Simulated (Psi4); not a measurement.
# HNO (nitroxyl) at M06-2X/def2-TZVPPD

What is the energy change on altering one bond length of HNO (nitroxyl) at M06-2X/def2-TZVPPD? 

The results are computed with Psi4 1.11.

1 further run of the same task is left out (set aside as unsound or not needed).

**Experimental background.**

NIST CCCBDB quotes, for the gas: dipole moment 1.67 D.

How close the calculation comes is told below.

**1. The structure to begin with**

The species is HNO (3 atoms), meant as a singlet with charge 0. As SMILES, `N=O`. The coordinates come from a PBE0-D4/def2-TZVP relaxation.

Bond lengths: N1–O2 1.190 Å, N1–H3 1.063 Å. Angles: O2–N1–H3 108.9°.

**2. The energy at M06-2X/def2-TZVPPD**

Contents of job.dat:

```
memory 2.2 GB

molecule system {
  N     -0.283700     0.312790    -0.117160
  O      0.755300     0.397200     0.456500
  H     -0.471600    -0.709980    -0.339350
  symmetry c1
  no_reorient
  no_com
}

set {
  basis                def2-TZVPPD
  reference            rks
  puream               true
  e_convergence        1e-09
  d_convergence        1e-08
  scf_type             pk
  dft_radial_points    99
  dft_spherical_points 590
}

result, w = energy("m06-2x", return_wfn=True)
oeprop(w, "LOWDIN_CHARGES", "DIPOLE", "MAYER_INDICES", title="M06-2X")
```

On the command line:

```bash
$ psi4 -i job.dat -o job.out -n 1
```

job.out:

```text
[...]
  Running in c1 symmetry.
[...]
  Nuclear repulsion =   30.697191710216305
[...]
  Multiplicity = 1
[...]
  Nalpha       = 8
  Nbeta        = 8
[...]
    Number of basis functions: 94
[...]
   @RKS iter   1:  -130.44135630769611   -4.07669e-01   3.08045e-03 ADIIS/DIIS
[...]
   @RKS iter  10:  -130.47578470698323   -3.69482e-12   4.24961e-09 DIIS
[...]
    Orbital Energies [Eh]
    ---------------------
    Doubly Occupied:
       1A    -19.717296     2A    -14.883552     3A     -1.317945
       4A     -0.828632     5A     -0.628415     6A     -0.549340
       7A     -0.547001     8A     -0.323412
[...]
  @RKS Final Energy:  -130.47578470698323
   => Energetics <=
    Nuclear Repulsion Energy =             30.6971917102163054
    One-Electron Energy =                -238.4987064056211636
    Two-Electron Energy =                  84.8939957271475123
    DFT Exchange-Correlation Energy =      -7.5682657387258967
    Empirical Dispersion Energy =           0.0000000000000000
    VV10 Nonlocal Energy =                  0.0000000000000000
    Total Energy =                       -130.4757847069832337
[...]
 Multipole Moments:
 ------------------------------------------------------------------------------------
     Multipole            Electronic (a.u.)      Nuclear  (a.u.)        Total (a.u.)
 ------------------------------------------------------------------------------------
 L = 1.  Multiply by 2.5417464519 to convert [e a0] to [Debye]
 Dipole X            :         -7.0295599            6.7744792           -0.2550807
 Dipole Y            :         -9.3761039            8.8007380           -0.5753659
 Dipole Z            :         -4.9162415            4.7101991           -0.2060425
 Magnitude           :                                                    0.6622428
[...]
```

Wall time 32 s (1 thread of Intel Xeon at 2.50GHz (Skylake/Cascade Lake), shared host); peak memory 0.92 GiB.

**3. The distorted shape**

Contents of input.json:

```json
{
  "schema_name": "qcschema_input",
  "schema_version": 1,
  "molecule": {
    "schema_name": "qcschema_molecule",
    "schema_version": 2,
    "symbols": ["N", "O", "H"],
    "geometry": [-0.4295801, 1.17097257, -0.09542361, 1.53384534, 1.33048435, 0.98863668, -0.89119484, -1.34166775, -0.64127856],
    "molecular_charge": 0,
    "molecular_multiplicity": 1,
    "fix_symmetry": "c1"
  },
  "driver": "energy",
  "model": {
    "method": "m06-2x",
    "basis": "def2-TZVPPD"
  },
  "keywords": {
    "puream": true,
    "e_convergence": 1e-09,
    "d_convergence": 1e-08,
    "scf_type": "pk",
    "dft_radial_points": 99,
    "dft_spherical_points": 590
  }
}
```

On the command line:

```bash
$ psi4 --qcschema input.json -n 1 --memory 2200MB
```

stdout:

```text
[...]
  Running in c1 symmetry.
[...]
  Nuclear repulsion =   29.605711818448846
[...]
  Multiplicity = 1
[...]
  Nalpha       = 8
  Nbeta        = 8
[...]
    Number of basis functions: 94
[...]
   @RKS iter   1:  -130.40286525767971   -4.97152e-01   3.29767e-03 DIIS/ADIIS
[...]
   @RKS iter  10:  -130.44506201730013   -2.09184e-11   7.08062e-09 DIIS
[...]
    Orbital Energies [Eh]
    ---------------------
    Doubly Occupied:
       1A    -19.737026     2A    -14.919401     3A     -1.327824
       4A     -0.792919     5A     -0.606999     6A     -0.558870
       7A     -0.557809     8A     -0.317594
[...]
  @RKS Final Energy:  -130.44506201730013
   => Energetics <=
    Nuclear Repulsion Energy =             29.6057118184488459
    One-Electron Energy =                -236.2427007810551913
    Two-Electron Energy =                  83.7148323642976635
    DFT Exchange-Correlation Energy =      -7.5229054189914457
    Empirical Dispersion Energy =           0.0000000000000000
    VV10 Nonlocal Energy =                  0.0000000000000000
    Total Energy =                       -130.4450620173001312
[...]
 Multipole Moments:
 ------------------------------------------------------------------------------------
     Multipole            Electronic (a.u.)      Nuclear  (a.u.)        Total (a.u.)
 ------------------------------------------------------------------------------------
 L = 1.  Multiply by 2.5417464519 to convert [e a0] to [Debye]
 Dipole X            :          0.7140113           -0.8890788           -0.1750675
 Dipole Y            :          0.9208252           -1.2530263           -0.3322011
 Dipole Z            :         -0.0000000            0.0000000           -0.0000000
 Magnitude           :                                                    0.3755079
[...]
```

The result, in JSON:

```text
{
 "driver": "energy",
 "model": {
  "method": "m06-2x",
  "basis": "def2-TZVPPD"
 },
 "success": true,
 "return_result": -130.44506201730013,
 "properties": {
  "calcinfo_nbasis": 94,
  "calcinfo_nmo": 94,
  "calcinfo_nalpha": 8,
  "calcinfo_nbeta": 8,
  "calcinfo_natom": 3,
  "nuclear_repulsion_energy": 29.605711818448846,
  "return_energy": -130.44506201730013,
  "scf_one_electron_energy": -236.2427007810552,
  "scf_two_electron_energy": 83.71483236429766,
  "scf_xc_energy": -7.522905418991446,
  "scf_dipole_moment": [-0.1750674630882102, -0.3322011083993156, -3.2577525618175276e-10],
  "scf_total_energy": -130.44506201730013,
  "scf_iterations": 10
 }
}
```

Run time: 33 s. Hardware: 1 thread of Intel Xeon at 2.50GHz (Skylake/Cascade Lake), shared host; peak memory 0.91 GiB.

**4. Outcome**

At M06-2X/def2-TZVPPD:

```
                                                         quantity          value
                                        first shape: total energy  -130.47578 Eh
                                       first shape: dipole moment         1.68 D
                                         first shape: HOMO energy       -8.80 eV
                                         first shape: LUMO energy       -1.40 eV
                                       first shape: HOMO–LUMO gap        7.40 eV
                                    distorted shape: total energy  -130.44506 Eh
                                   distorted shape: dipole moment         0.95 D
                                     distorted shape: HOMO energy       -8.64 eV
                                     distorted shape: LUMO energy       -1.56 eV
                                   distorted shape: HOMO–LUMO gap        7.09 eV
energy change with the N1–H3 bond stretched from 1.063 to 1.382 Å       0.836 eV
```

In words: With the N1–H3 bond stretched from 1.063 to 1.382 Å the energy rises by 0.84 eV (80.7 kJ/mol). The first shape isn't relaxed at this level, so the change isn't measured from a minimum. Experiment gives 1.67 D for the dipole moment (NIST CCCBDB), so the computed value is 0.01 D (0.8 %) too high.
